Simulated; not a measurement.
# C₃H₇Cl: one molecule under many settings, part 2 of 2

Gaussian basis; the settings change from run to run. Earlier steps stand in the parts before.

## (6) r2SCANh/cc-pVTZ-DK

Options: unrestricted orbitals.

File in.yaml:

```yaml
crystal:
  periodic: [false, false, false]
  atoms:
    - {symbol: C, position_ang: [-0.488195, 0.965337, -0.691949]}
    - {symbol: C, position_ang: [-0.009921, -0.430331, -0.367499]}
    - {symbol: C, position_ang: [0.650753, -0.535629, 0.986875]}
    - {symbol: Cl, position_ang: [-1.407555, -1.568605, -0.436956]}
    - {symbol: H, position_ang: [-0.967017, 1.002384, -1.670741]}
    - {symbol: H, position_ang: [-1.204595, 1.309900, 0.056778]}
    - {symbol: H, position_ang: [0.363142, 1.652230, -0.695854]}
    - {symbol: H, position_ang: [0.666090, -0.788054, -1.145958]}
    - {symbol: H, position_ang: [1.526280, 0.119385, 1.018851]}
    - {symbol: H, position_ang: [-0.038462, -0.227132, 1.775769]}
    - {symbol: H, position_ang: [0.974782, -1.556387, 1.191184]}
basis:
  gaussian: {orbitals: cc-pVTZ-DK}
magnetization: {spin_polarized: true, initial_magnetization: 0}
hamiltonian: {xc: {name: r2SCANh}}
```

Run with:

```
$ dft run in.yaml --threads 4 --pin off --events-out ev --progress --plain --max-ram 10444MiB
```

Standard output:

```text
Functional definition: r2SCANh
  name "r2SCANh"
  cite "Bursch, Neugebauer, Ehlert & Grimme, J. Chem. Phys. 156, 134105 (2022) doi:10.1063/5.0086040"
  cite "Furness, Kaplan, Ning, Perdew & Sun, J. Phys. Chem. Lett. 11, 8208 (2020) doi:10.1021/acs.jpclett.0c02405"
  cite "Furness, Kaplan, Ning, Perdew & Sun, J. Phys. Chem. Lett. 11, 9248 (2020) doi:10.1021/acs.jpclett.0c03077"
  parent r2scan
  parameter a = 0.1
  parameter k0 = 0.174
  parameter k1 = 0.065
  parameter a1 = 4.9479
  exchange = (1 - a)*r2scan_x(k0 = k0, k1 = k1, a1 = a1) + a*exact_x
  correlation = r2scan_c
1193 factors; their error is unknown
mean field evaluation 1: about -15777.7624 eV, gradient 4.4e1 eV
mean field evaluation 2: about -15770.9737 eV, gradient 5.6e1 eV
mean field evaluation 4: about -15786.7410 eV, gradient 3.0e0 eV
mean field evaluation 8: about -15786.7838 eV, gradient 4.1e-2 eV
mean field evaluation 16: about -15786.7908 eV, gradient 2.0e-5 eV
mean field -15786.79076373 eV, -580.1538598961 hartree, gradient 2.1e-5 eV, S^2 0.000000; 0 other end points of the search recorded, 0 dependent functions left out
reference -15786.79077468 eV, -580.1538602984 hartree; 21, 21 occupied and 201, 201 virtual orbitals, 1193 factors
Total energy: -15786.79077468 eV, -580.1538602984 hartree
Relativity: scalar
```

It took 6.5 s on 4 threads of Arm Neoverse V1, shared host; peak memory 0.71 GiB.

⟨S²⟩ 0.000.

## (7) SPW92/cc-pVTZ-DK

This run has multiplicity 3.

Edit in.yaml of step 6 so:

```diff
@@ -16,3 +16,3 @@
   gaussian: {orbitals: cc-pVTZ-DK}
-magnetization: {spin_polarized: true, initial_magnetization: 0}
-hamiltonian: {xc: {name: r2SCANh}}
+magnetization: {spin_polarized: true, initial_magnetization: 2}
+hamiltonian: {xc: {name: SPW92}}
```

Launched as before.

Standard output:

```text
Functional definition: SPW92
  name "SPW92"
  cite "Dirac, Proc. Camb. Phil. Soc. 26, 376 (1930) doi:10.1017/S0305004100016108"
  cite "Slater, Phys. Rev. 81, 385 (1951) doi:10.1103/PhysRev.81.385"
  cite "Perdew & Wang, Phys. Rev. B 45, 13244 (1992) doi:10.1103/PhysRevB.45.13244"
  exchange = slater_x
  correlation = pw_c
1193 factors; their error is unknown
mean field evaluation 1: about -15692.4486 eV, gradient 6.3e1 eV
mean field evaluation 2: about -15621.1451 eV, gradient 1.2e2 eV
mean field evaluation 4: about -15708.9625 eV, gradient 2.1e1 eV
mean field evaluation 8: about -15711.3740 eV, gradient 2.7e0 eV
mean field evaluation 16: about -15711.1048 eV, gradient 6.2e0 eV
mean field evaluation 32: about -15709.3351 eV, gradient 1.1e1 eV
mean field evaluation 64: about -15710.0383 eV, gradient 2.6e0 eV
mean field -15711.38418881 eV, -577.3827193802 hartree, gradient 5.8e-6 eV, S^2 2.001660; 8 other end points of the search recorded, 0 dependent functions left out
reference -15711.38422564 eV, -577.3827207334 hartree; 22, 20 occupied and 200, 202 virtual orbitals, 1193 factors
Total energy: -15711.38422564 eV, -577.3827207334 hartree
Relativity: scalar
```

Run time: 8 s. Hardware: 4 threads of Arm Neoverse V1, shared host; peak memory 0.73 GiB.

⟨S²⟩ 2.002.

## (8) B2PLYP/def2-TZVP

Edit in.yaml of step 7 so:

```diff
@@ -15,4 +15,3 @@
 basis:
-  gaussian: {orbitals: cc-pVTZ-DK}
-magnetization: {spin_polarized: true, initial_magnetization: 2}
-hamiltonian: {xc: {name: SPW92}}
+  gaussian: {orbitals: def2-TZVP}
+hamiltonian: {xc: {name: B2PLYP}}
```

Same command.

Standard output:

```text
Functional definition: B2PLYP
  name "B2PLYP"
  cite "Grimme, J. Chem. Phys. 124, 034108 (2006) doi:10.1063/1.2148954"
  cite "Becke, Phys. Rev. A 38, 3098 (1988) doi:10.1103/PhysRevA.38.3098"
  cite "Lee, Yang & Parr, Phys. Rev. B 37, 785 (1988) doi:10.1103/PhysRevB.37.785"
  parameter a = 0.53
  parameter c = 0.27
  exchange = (1 - a)*b88_x + a*exact_x
  correlation = (1 - c)*lyp_c + c*(mp2_os + mp2_ss)
1157 factors; integrals over basis functions are off by at most 1.2e-3 eV
mean field evaluation 1: about -15731.7637 eV, gradient 4.6e1 eV
mean field evaluation 2: about -15731.8626 eV, gradient 4.6e1 eV
mean field evaluation 4: about -15736.7001 eV, gradient 4.9e0 eV
mean field evaluation 8: about -15736.7562 eV, gradient 2.7e-1 eV
mean field evaluation 16: about -15736.7564 eV, gradient 3.2e-5 eV
mean field -15736.75640674 eV, -578.3151311912 hartree, gradient 2.1e-6 eV, S^2 0.000000; 0 other end points of the search recorded, 0 dependent functions left out
8 core orbitals not correlated: weight in the atoms' cores, before any rotation towards them, 1.000 or more for the frozen orbitals, at most 0.000 for the correlated occupied ones
reference -15736.75657159 eV, -578.3151372491 hartree; 13, 13 occupied and 151, 151 virtual orbitals, 1157 factors
second order -23.12628971 eV of doubles, -0.00000000 eV of singles
Total energy: -15743.00066981 eV, -578.5446036263 hartree
```

It took 2.6 s on 4 threads of Arm Neoverse V1, shared host.

## (9) SVWN5/aug-cc-pVTZ

Set apart from the defaults: charge -1, multiplicity 2, high accuracy.

Edit in.yaml of step 8 so:

```diff
@@ -15,3 +15,6 @@
 basis:
-  gaussian: {orbitals: def2-TZVP}
-hamiltonian: {xc: {name: B2PLYP}}
+  gaussian: {orbitals: aug-cc-pVTZ}
+total_charge: -1
+magnetization: {spin_polarized: true, initial_magnetization: 1}
+hamiltonian: {xc: {name: SVWN5}}
+accuracy: high
```

The command is unchanged.

Standard output:

```text
Functional definition: SVWN5
  name "SVWN5"
  cite "Dirac, Proc. Camb. Phil. Soc. 26, 376 (1930) doi:10.1017/S0305004100016108"
  cite "Slater, Phys. Rev. 81, 385 (1951) doi:10.1103/PhysRev.81.385"
  cite "Vosko, Wilk & Nusair, Can. J. Phys. 58, 1200 (1980) doi:10.1139/p80-159"
  exchange = slater_x
  correlation = vwn5_c
5225 factors; integrals over basis functions are off by at most 3.9e-9 eV
mean field evaluation 1: about -15666.8042 eV, gradient 5.0e1 eV
mean field evaluation 2: about -15632.3133 eV, gradient 9.1e1 eV
mean field evaluation 4: about -15678.2992 eV, gradient 1.0e1 eV
mean field evaluation 8: about -15678.7388 eV, gradient 4.0e-1 eV
mean field evaluation 16: about -15678.7424 eV, gradient 4.6e-3 eV
mean field evaluation 32: about -15678.7424 eV, gradient 3.6e-7 eV
mean field evaluation 64: about -15678.4538 eV, gradient 3.1e-2 eV
mean field evaluation 96: about -15678.7720 eV, gradient 3.7e-2 eV
mean field -15678.74236367 eV, -576.1831544317 hartree, gradient 6.5e-8 eV, S^2 0.750093; 10 other end points of the search recorded, 0 dependent functions left out
reference -15678.74236622 eV, -576.1831545254 hartree; 22, 21 occupied and 327, 328 virtual orbitals, 5225 factors
Total energy: -15678.74236622 eV, -576.1831545254 hartree
```

It took 46 s on 4 threads of Arm Neoverse V1, shared host; peak memory 4.4 GiB.

⟨S²⟩ 0.750.

## (10) B97M-V/cc-pVTZ-DK

This run has coordinates scaled by 0.96, the search for lower states set to full.

File in.yaml:

```yaml
crystal:
  periodic: [false, false, false]
  atoms:
    - {symbol: C, position_ang: [-0.468667, 0.926723, -0.664271]}
    - {symbol: C, position_ang: [-0.009524, -0.413117, -0.352799]}
    - {symbol: C, position_ang: [0.624723, -0.514204, 0.947400]}
    - {symbol: Cl, position_ang: [-1.351253, -1.505861, -0.419477]}
    - {symbol: H, position_ang: [-0.928336, 0.962288, -1.603912]}
    - {symbol: H, position_ang: [-1.156412, 1.257504, 0.054507]}
    - {symbol: H, position_ang: [0.348616, 1.586141, -0.668020]}
    - {symbol: H, position_ang: [0.639447, -0.756531, -1.100120]}
    - {symbol: H, position_ang: [1.465229, 0.114610, 0.978097]}
    - {symbol: H, position_ang: [-0.036924, -0.218047, 1.704738]}
    - {symbol: H, position_ang: [0.935790, -1.494131, 1.143536]}
basis:
  gaussian: {orbitals: cc-pVTZ-DK}
hamiltonian: {xc: {name: B97M-V}}
scf: {lower_state_search: full}
```

Same command.

Standard output:

```text
Functional definition: B97M-V
  name "B97M-V"
  cite "Mardirossian & Head-Gordon, J. Chem. Phys. 142, 074111 (2015) doi:10.1063/1.4907719"
  cite "Becke, J. Chem. Phys. 107, 8554 (1997) doi:10.1063/1.475007"
  cite "Vydrov & Van Voorhis, J. Chem. Phys. 133, 244103 (2010) doi:10.1063/1.3521275"
  # Of w^i u^j: cxij and so on, Table III.
  parameter cx00 = 1.000
  parameter cx01 = 1.308
  parameter cx02 = 1.901
  parameter cx10 = 0.416
  parameter cx11 = 3.070
  parameter css00 = 1.000
  parameter css02 = -1.855
  parameter css10 = -5.668
  parameter css32 = -20.497
  parameter css42 = -20.364
  parameter cos00 = 1.000
  parameter cos01 = 1.573
  parameter cos03 = -6.298
  parameter cos10 = 2.535
  parameter cos32 = -6.427
  parameter b = 6.0
  parameter c = 0.01
  gx(w, u) = cx00 + cx01*u + cx02*u^2 + (cx10 + cx11*u)*w
  gss(w, u) = css00 + css02*u^2 + css10*w + (css32*w^3 + css42*w^4)*u^2
  gos(w, u) = cos00 + cos01*u + cos03*u^3 + cos10*w + cos32*w^3*u^2
  exchange = spin_sum(e_x_unif_s*gx(b97_w, b97_u_x))
  correlation = spin_sum(e_c_pw_mod_same_spin*gss(b97_w, b97_u_same))
      + integral(e_c_pw_mod_opposite_spin*gos(b97_w_opposite, b97_u_opposite)) + vv10(b, c)
1193 factors; their error is unknown
mean field evaluation 1: about -15775.0083 eV, gradient 6.9e1 eV
mean field evaluation 2: about -15762.2185 eV, gradient 9.7e1 eV
mean field evaluation 4: about -15785.9841 eV, gradient 5.8e0 eV
mean field evaluation 8: about -15786.0582 eV, gradient 6.0e-2 eV
mean field evaluation 16: about -15786.0276 eV, gradient 4.1e-5 eV
mean field -15786.02761979 eV, -580.1258148734 hartree, gradient 4.2e-5 eV, S^2 0.000000; 0 other end points of the search recorded, 0 dependent functions left out
reference -15786.02767202 eV, -580.1258167927 hartree; 21, 21 occupied and 201, 201 virtual orbitals, 1193 factors
Total energy: -15786.02767202 eV, -580.1258167927 hartree
Relativity: scalar
```

Run time: 7.5 s. Hardware: 4 threads of Arm Neoverse V1, shared host.

## (11) The runs in one table

| level | charge | multiplicity | geometry | functions | energy (eV) | time |
| --- | --- | --- | --- | --- | --- | --- |
| B97M-V/pcseg-2 | 0 | 1 | shaken | 222 | -15733.613 | 44 s |
| revPBE0/def2-mTZVPP | 0 | 1 | relaxed | 119 | -15746.845 | 1.4 s |
| revPBE0/cc-pVTZ | 0 | 1 | relaxed, point charge | 222 | -15747.249 | 1 s |
| PBEsol/x2c-TZVPPall | -1 | 2 | relaxed | 233 | -15744.625 | 6.5 s |
| r2SCANh/cc-pVTZ-DK | 0 | 1 | relaxed | 222 | -15786.791 | 6.5 s |
| SPW92/cc-pVTZ-DK | 0 | 3 | relaxed | 222 | -15711.384 | 8 s |
| B2PLYP/def2-TZVP | 0 | 1 | relaxed | 172 | -15743.001 | 2.6 s |
| SVWN5/aug-cc-pVTZ | -1 | 2 | relaxed | 349 | -15678.742 | 46 s |
| B97M-V/cc-pVTZ-DK | 0 | 1 | scaled | 222 | -15786.028 | 7.5 s |

## (12) Outcome

This closing draws on all 2 parts.

| quantity | value |
| --- | --- |
| runs | 9 |
| quickest | revPBE0/cc-pVTZ, 1 s |
| slowest | SVWN5/aug-cc-pVTZ, 46 s |
| spread of total energies, same state and geometry | 43.8 eV |

In words: Run time spans a factor of 46, from revPBE0/cc-pVTZ to SVWN5/aug-cc-pVTZ. The jobs differ in tasks and options as well as level. Total energies at one charge and spin differ by 44 eV between levels, so only differences within one level mean anything. Some of these runs are scalar-relativistic and others not, which shifts the totals of all-electron atoms past neon by eV; core potentials, where a basis has them, take the core out of the total altogether. At the PBE0-D4/def2-TZVP geometry and in the same state, runs without warnings or point charges leave forces up to 0.35 eV/Å (revPBE0/def2-mTZVPP), against 65.2 eV/Å where the atoms were moved.
